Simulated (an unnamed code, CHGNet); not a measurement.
Ladder of methods for the c axis length of 1T (CdI2-type) PtSe₂

Reference value: 5.074 Å (measured, temperature not stated, zero-point anharmonic expansion removed (computed with revB86b-DF2); no thermal correction; as tabulated in Björkman (2014), arXiv:1406.2436).

```
level (code)         value (Å)  difference (%)
-------------------  ---------  --------------
CHGNet 0.3.0             5.824           +14.8
LDA (unnamed code)             4.762           -6.15
PBE (unnamed code)             6.475             +28
PBEsol+SOC (unnamed code)      4.882           -3.78
PBE-D3(BJ) (unnamed code)      4.823           -4.95
r²SCAN (unnamed code)          5.831           +14.9
PBE0 (unnamed code)            6.608             +30
```

The reference's temperature isn't stated, so close values are not ranked against it. Off by more than 1.75 %, or 2.45 % on the side where a correction would as a rule narrow the miss (bounds picked here): PBE0 (+30 %), PBE (+28 %), r²SCAN (+14.9 %), CHGNet 0.3.0 (+14.8 %), LDA (-6.15 %), PBE-D3(BJ) (-4.95 %), PBEsol+SOC (-3.78 %).

Zero-point expansion is removed from the measured value but thermal expansion isn't, so thermal vibrations still enter the comparison.  Density-functional levels without +SOC have no spin–orbit coupling. CHGNet 0.3.0: it was trained on PBE and PBE+U data, which have no dispersion term, and its c axis is too long, as PBE's is. LDA: LDA has no dispersion term either, though it tends to give short spacings of layers, chains or molecules. PBE, r²SCAN, PBE0: for a layered or molecular solid the relaxed cell lies over 5 % above the published volume, where the minimum can be shallow. PBE, PBEsol+SOC, r²SCAN, PBE0: the cell comes from a level without a dispersion term, which matters for the spacing of layers, chains or molecules. Cutoffs and k meshes differ between the levels. The unnamed code's density-functional and Hartree–Fock values are scalar-relativistic unless marked +SOC, with PAW data made under PBE.

Machine-learned potentials (CHGNet 0.3.0) are trained on DFT data: a solid inside that data is no test of them.

Differences are worked out from the printed values.

The unnamed code is a first-principles code.
